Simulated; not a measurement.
**AlPH (doublet): one geometry, many settings at distance Al1–H3 = 5.462 Å**

Aim: run AlPH (doublet) at one geometry under a spread of methods and options, and see what each costs and gives.

Program: an electronic-structure code, Gaussian basis. Level of theory: the settings change from run to run. These are calculated values, not measurements.

18 further runs of the same task are left out: 1 for a known fault of the program, 15 that didn't finish, 2 set aside as unsound or not needed.

**1. The geometry**

The geometry derives from a PBE0/def2-TZVP stationary point (not a proven minimum). One bond is set to the value named and the two fragments are kept rigid.

3 atoms, charge 0, spin multiplicity 2.

Atoms are counted from 1 here; the program's logs count them from 0.

Bond lengths: Al1–P2 2.144 Å.

**2. NEVPT2(5,8)/6-31G**

in.yaml reads:

```yaml
crystal:
  periodic: [false, false, false]
  atoms:
    - {symbol: Al, position_ang: [0.000000, 0.000000, -1.105933]}
    - {symbol: P, position_ang: [0.000000, 0.000000, -3.250133]}
    - {symbol: H, position_ang: [0.000000, 0.000000, 4.356067]}
basis:
  gaussian: {orbitals: 6-31G}
magnetization: {spin_polarized: false, initial_magnetization: 1}
correlation: {method: sc_nevpt2, electrons: outside_noble_gas, active_space: {window: {electrons: 5, orbitals: 8}}}
accuracy: high
scf: {lower_state_search: off}
```

On the command line:

```console
dft run in.yaml --threads 1 --pin off --events-out ev --progress --plain --max-ram 2393MiB
```

The program printed:

```text
Functional definition: HF
  name "HF"
  cite "Fock, Z. Phys. 61, 126 (1930) doi:10.1007/BF01340294"
  parent pbe
  exchange = exact_x
  correlation = 0
these checks for a lower state are left out or cut short: stability, starts, cluster_reference, orbital_swaps, neighbouring_geometries, increment
560 factors; integrals over basis functions are off by at most 3.9e-9 eV
mean field evaluation 1: about -15860.7957 eV, gradient 2.0e1 eV
mean field evaluation 2: about -15860.7996 eV, gradient 2.0e1 eV
mean field evaluation 4: about -15862.5893 eV, gradient 7.5e0 eV
mean field evaluation 8: about -15863.4313 eV, gradient 2.4e-1 eV
mean field evaluation 16: about -15863.4329 eV, gradient 9.8e-9 eV
mean field -15863.43290890 eV, -582.9704067812 hartree, gradient 3.1e-8 eV, S^2 0.750000; 0 other end points of the search recorded, 0 dependent functions left out
reference -15863.43290890 eV, -582.9704067812 hartree; 15, 14 occupied and 13, 14 virtual orbitals, 560 factors
state -15865.97597263 eV, -583.0638626492 hartree
state -15865.97597263 eV, -583.0638626492 hartree; corrected -15867.04449449 eV, -583.1031301033 hartree
Total energy: -15867.04449449 eV, -583.1031301033 hartree
Checks for a lower state left out: stability, starts, cluster_reference, orbital_swaps, neighbouring_geometries, increment
```

Wall time 3 s (1 thread of Arm Neoverse V2, shared host).

From the report: 1,568 determinants; active occupations 1.89, 1.02, 0.99, 0.99, 0.05, 0.05, 0.01, 0.00.

**3. MRCISD+Q(relaxed)(1,6)/6-31G**

in.yaml reads:

```yaml
crystal:
  periodic: [false, false, false]
  atoms:
    - {symbol: Al, position_ang: [0.000000, 0.000000, -1.105933]}
    - {symbol: P, position_ang: [0.000000, 0.000000, -3.250133]}
    - {symbol: H, position_ang: [0.000000, 0.000000, 4.356067]}
basis:
  gaussian: {orbitals: 6-31G, fitting: {mean_field: def2-universal-jkfit}}
magnetization: {spin_polarized: false, initial_magnetization: 1}
correlation: {method: fic_mrcisd_q_relaxed, electrons: valence, active_space: {window: {electrons: 1, orbitals: 6}}}
```

Launched as before.

The program printed (excerpt; [...] marks lines left out):

```text
Functional definition: HF
  name "HF"
  cite "Fock, Z. Phys. 61, 126 (1930) doi:10.1007/BF01340294"
  parent pbe
[...]
274 factors; integrals over basis functions are off by at most 2.2e-1 eV
[...]
mean field -15863.54040234 eV, -582.9743570923 hartree, gradient 8.6e-7 eV, S^2 0.750000; 12 other end points of the search recorded, 0 dependent functions left out
reference -15863.43244199 eV, -582.9703896223 hartree; 15, 14 occupied and 13, 14 virtual orbitals, 274 factors
state -15863.54040234 eV, -582.9743570923 hartree
contracted CI cycle   1: correlation 0.00000000 eV, 0.0000000000 hartree, residual 8.63e0 eV
contracted CI cycle   2: correlation -2.35513848 eV, -0.0865497427 hartree, residual 2.31e0 eV
contracted CI cycle   3: correlation -2.67273508 eV, -0.0982212026 hartree, residual 1.34e0 eV
contracted CI cycle   4: correlation -2.79542299 eV, -0.1027299001 hartree, residual 9.06e-1 eV
[...]
contracted CI cycle  12: correlation -2.86638515 eV, -0.1053377115 hartree, residual 5.05e-3 eV
contracted CI cycle  13: correlation -2.86638666 eV, -0.1053377670 hartree, residual 3.36e-3 eV
contracted CI cycle  14: correlation -2.86638741 eV, -0.1053377946 hartree, residual 2.91e-3 eV
contracted CI cycle  15: correlation -2.86638789 eV, -0.1053378122 hartree, residual 2.54e-3 eV
contracted CI cycle  16: correlation -2.86638819 eV, -0.1053378232 hartree, residual 1.71e-3 eV
contracted CI cycle  17: correlation -2.86638832 eV, -0.1053378278 hartree, residual 9.25e-4 eV
contracted CI cycle  18: correlation -2.86638835 eV, -0.1053378288 hartree, residual 4.56e-4 eV
contracted CI cycle  19: correlation -2.86638836 eV, -0.1053378292 hartree, residual 2.99e-4 eV
contracted CI cycle  20: correlation -2.86638836 eV, -0.1053378294 hartree, residual 2.03e-4 eV
state -15863.54040234 eV, -582.9743570923 hartree; corrected -15867.31066514 eV, -583.1129116944 hartree
WARN: 5 active orbitals are nearly empty or full. The corrections depend on them more than the energy does, and are more stable in an active space without them
Total energy: -15867.31066514 eV, -583.1129116944 hartree
```

Run time: 1.8 s. Hardware: 1 thread of Arm Neoverse V2, shared host.

From the report: 6 determinants; active occupations 1.00, 0.00, 0.00, 0.00, 0.00, 0.00. The report marks this result as in doubt.

**4. CASCI(5,7)/6-31G**

in.yaml reads:

```yaml
crystal:
  periodic: [false, false, false]
  atoms:
    - {symbol: Al, position_ang: [0.000000, 0.000000, -1.105933]}
    - {symbol: P, position_ang: [0.000000, 0.000000, -3.250133]}
    - {symbol: H, position_ang: [0.000000, 0.000000, 4.356067]}
basis:
  gaussian: {orbitals: 6-31G}
magnetization: {spin_polarized: false, initial_magnetization: 1}
correlation: {active_space: {window: {electrons: 5, orbitals: 7}, fixed_orbitals: true}}
```

The command is unchanged.

The program printed (excerpt; [...] marks lines left out):

```text
Functional definition: HF
  name "HF"
  cite "Fock, Z. Phys. 61, 126 (1930) doi:10.1007/BF01340294"
  parent pbe
[...]
310 factors; integrals over basis functions are off by at most 2.5e-4 eV
[...]
mean field -15863.54066258 eV, -582.9743666558 hartree, gradient 2.7e-6 eV, S^2 0.750000; 12 other end points of the search recorded, 0 dependent functions left out
reference -15863.54066258 eV, -582.9743666558 hartree; 15, 14 occupied and 13, 14 virtual orbitals, 310 factors
state -15865.07866254 eV, -583.0308871117 hartree
Total energy: -15865.07866254 eV, -583.0308871117 hartree
```

Run time: 0.48 s. Hardware: 1 thread of Arm Neoverse V2, shared host.

From the report: 370 determinants; active occupations 1.94, 1.02, 0.99, 0.99, 0.04, 0.01, 0.01.

**5. MRCISD+Q(relaxed)(1,3)/6-31G**

Edit in.yaml of step 4 so:

```diff
@@ -9,2 +9,3 @@
 magnetization: {spin_polarized: false, initial_magnetization: 1}
-correlation: {active_space: {window: {electrons: 5, orbitals: 7}, fixed_orbitals: true}}
+correlation: {method: fic_mrcisd_q_relaxed, electrons: outside_noble_gas, active_space: {window: {electrons: 1, orbitals: 3}}}
+accuracy: high
```

The command is unchanged.

The program printed (excerpt; [...] marks lines left out):

```text
Functional definition: HF
  name "HF"
  cite "Fock, Z. Phys. 61, 126 (1930) doi:10.1007/BF01340294"
  parent pbe
[...]
560 factors; integrals over basis functions are off by at most 3.9e-9 eV
[...]
mean field -15863.54073957 eV, -582.9743694849 hartree, gradient 4.6e-8 eV, S^2 0.750000; 12 other end points of the search recorded, 0 dependent functions left out
reference -15863.43290890 eV, -582.9704067812 hartree; 15, 14 occupied and 13, 14 virtual orbitals, 560 factors
state -15863.54073957 eV, -582.9743694849 hartree
contracted CI cycle   1: correlation 0.00000000 eV, 0.0000000000 hartree, residual 8.63e0 eV
contracted CI cycle   2: correlation -2.35948110 eV, -0.0867093311 hartree, residual 2.33e0 eV
contracted CI cycle   3: correlation -2.67429075 eV, -0.0982783724 hartree, residual 1.30e0 eV
contracted CI cycle   4: correlation -2.79952078 eV, -0.1028804912 hartree, residual 8.94e-1 eV
[...]
contracted CI cycle  24: correlation -2.86656825 eV, -0.1053444400 hartree, residual 2.05e-5 eV
contracted CI cycle  25: correlation -2.86656825 eV, -0.1053444400 hartree, residual 7.58e-6 eV
contracted CI cycle  26: correlation -2.86656825 eV, -0.1053444400 hartree, residual 3.10e-6 eV
contracted CI cycle  27: correlation -2.86656825 eV, -0.1053444400 hartree, residual 1.41e-6 eV
contracted CI cycle  28: correlation -2.86656825 eV, -0.1053444400 hartree, residual 6.40e-7 eV
contracted CI cycle  29: correlation -2.86656825 eV, -0.1053444400 hartree, residual 3.08e-7 eV
contracted CI cycle  30: correlation -2.86656825 eV, -0.1053444400 hartree, residual 1.48e-7 eV
contracted CI cycle  31: correlation -2.86656825 eV, -0.1053444400 hartree, residual 6.46e-8 eV
contracted CI cycle  32: correlation -2.86656825 eV, -0.1053444400 hartree, residual 3.52e-8 eV
state -15863.54073957 eV, -582.9743694849 hartree; corrected -15867.31095344 eV, -583.1129222893 hartree
WARN: 2 active orbitals are nearly empty or full. The corrections depend on them more than the energy does, and are more stable in an active space without them
Total energy: -15867.31095344 eV, -583.1129222893 hartree
```

Run time: 2.3 s. Hardware: 1 thread of Arm Neoverse V2, shared host.

From the report: 3 determinants; active occupations 1.00, 0.00, 0.00. The report marks this result as in doubt.

**6. HF/cc-pVDZ**

in.yaml reads:

```yaml
crystal:
  periodic: [false, false, false]
  atoms:
    - {symbol: Al, position_ang: [0.000000, 0.000000, -1.105933]}
    - {symbol: P, position_ang: [0.000000, 0.000000, -3.250133]}
    - {symbol: H, position_ang: [0.000000, 0.000000, 4.356067]}
basis:
  gaussian: {orbitals: cc-pVDZ}
magnetization: {spin_polarized: true, initial_magnetization: 1}
hamiltonian: {xc: hf}
scf: {lower_state_search: light}
output: {orbitals: {seedname: orbitals}}
```

Same command.

The program printed (excerpt; [...] marks lines left out):

```text
Functional definition: HF
  name "HF"
  cite "Fock, Z. Phys. 61, 126 (1930) doi:10.1007/BF01340294"
  parent pbe
[...]
416 factors; integrals over basis functions are off by at most 7.3e-4 eV
[...]
mean field -15867.05625624 eV, -583.1035623398 hartree, gradient 4.4e-6 eV, S^2 2.000054; 14 other end points of the search recorded, 0 dependent functions left out
reference -15867.05625624 eV, -583.1035623398 hartree; 15, 14 occupied and 26, 27 virtual orbitals, 416 factors
Total energy: -15867.05625624 eV, -583.1035623398 hartree
```

It took 2.2 s on 1 thread of Arm Neoverse V2, shared host.

From the report: ⟨S²⟩ of the determinant 2.000 (pure doublet: 0.75). The determinant is far from a pure spin state, so its energy mixes those of several spin states (harmless only where they are near-degenerate, as at dissociation).

**7. BCCD(T)/def2-SVP**

in.yaml reads:

```yaml
crystal:
  periodic: [false, false, false]
  atoms:
    - {symbol: Al, position_ang: [0.000000, 0.000000, -1.105933]}
    - {symbol: P, position_ang: [0.000000, 0.000000, -3.250133]}
    - {symbol: H, position_ang: [0.000000, 0.000000, 4.356067]}
basis:
  gaussian: {orbitals: def2-SVP}
magnetization: {spin_polarized: true, initial_magnetization: 1}
hamiltonian: {xc: {name: PBE0}}
correlation: {method: bccd_t, electrons: outside_noble_gas}
accuracy: high
scf: {omitted_lower_state_checks: [cluster_reference]}
output: {forces: true}
```

Same command.

The program printed (excerpt; [...] marks lines left out):

```text
Functional definition: PBE0
  name "PBE0"
  cite "Adamo & Barone, J. Chem. Phys. 110, 6158 (1999) doi:10.1063/1.478522"
  cite "Perdew, Burke & Ernzerhof, Phys. Rev. Lett. 77, 3865 (1996) doi:10.1103/PhysRevLett.77.3865"
  parent pbe
[...]
639 factors; integrals over basis functions are off by at most 3.8e-9 eV
[...]
mean field -15885.11104314 eV, -583.7670635203 hartree, gradient 9.2e-8 eV, S^2 1.759172; 12 other end points of the search recorded, 0 dependent functions left out
10 core orbitals not correlated: weight in the atoms' cores, before any rotation towards them, 1.000 or more for the frozen orbitals, at most 0.000 for the correlated occupied ones
reference -15861.41045360 eV, -582.8960829198 hartree; 5, 4 occupied and 26, 27 virtual orbitals, 639 factors
second order -3.76827376 eV of doubles, -0.10848889 eV of singles
cycle   1  -4.13728657 eV  change   -2.6e-1 eV  update   8.6e-2
[...]
cycle  41  -4.35592888 eV  change  -2.5e-10 eV  update  9.6e-10
perturbative correction -0.24272947 eV, -0.0089201437 hartree
[...]
Total energy: -15866.00911196 eV, -583.0650804974 hartree
Atom 0 at     0.000000     0.000000    -1.105933 Å, force     0.000000     0.000000     1.191897 eV/Å
Atom 1 at     0.000000     0.000000    -3.250133 Å, force    -0.000000    -0.000000    -1.190786 eV/Å
Atom 2 at     0.000000     0.000000     4.356067 Å, force     0.000000     0.000000    -0.001111 eV/Å
Dipole moment:    -0.000000    -0.000000     0.333976 e Å
Checks for a lower state left out: cluster_reference
```

Wall time 34 s (1 thread of Arm Neoverse V2, shared host).

From the report: ⟨S²⟩ of the determinant 1.759 (pure doublet: 0.75); correlation -4.5987 eV; largest double amplitude 0.09. The determinant is far from a pure spin state, so its energy mixes those of several spin states (harmless only where they are near-degenerate, as at dissociation).

**8. All runs side by side**

Where basis and cores are those of an earlier FCI/6-31G run (-15867.5221 eV), and the state is the same kind, the miss against it is given. † marks a result that the program doubts.

| level | correlated | functions | energy (eV) | from FCI (meV) | time |
| --- | --- | --- | --- | --- | --- |
| NEVPT2(5,8)/6-31G | outside noble gas | 28 | -15867.0445 | 477.6 | 3 s |
| MRCISD+Q(relaxed)(1,6)/6-31G † | valence | 28 | -15867.3107 |  | 1.8 s |
| CASCI(5,7)/6-31G |  | 28 | -15865.0787 | 2443.5 | 0.48 s |
| MRCISD+Q(relaxed)(1,3)/6-31G † | outside noble gas | 28 | -15867.3110 | 211.2 | 2.3 s |
| HF/cc-pVDZ |  | 41 | -15867.0563 |  | 2.2 s |
| BCCD(T)/def2-SVP (on PBE0 orbitals) | outside noble gas | 41 | -15866.0091 |  | 34 s |

**9. Results**

| quantity | value |
| --- | --- |
| runs | 6 |
| quickest | CASCI(5,7)/6-31G, 0.48 s |
| slowest | BCCD(T)/def2-SVP (on PBE0 orbitals), 34 s |

In words: Total energies in different bases, with other cores or another treatment of relativity can't be set against each other. BCCD(T)/def2-SVP (on PBE0 orbitals) took 71 times as long as CASCI(5,7)/6-31G; the jobs differ in more than the method. Among the correlated runs with a miss given, it spans +211 to +478 meV. Hartree-Fock, CASSCF and CASCI lack dynamic correlation by design.
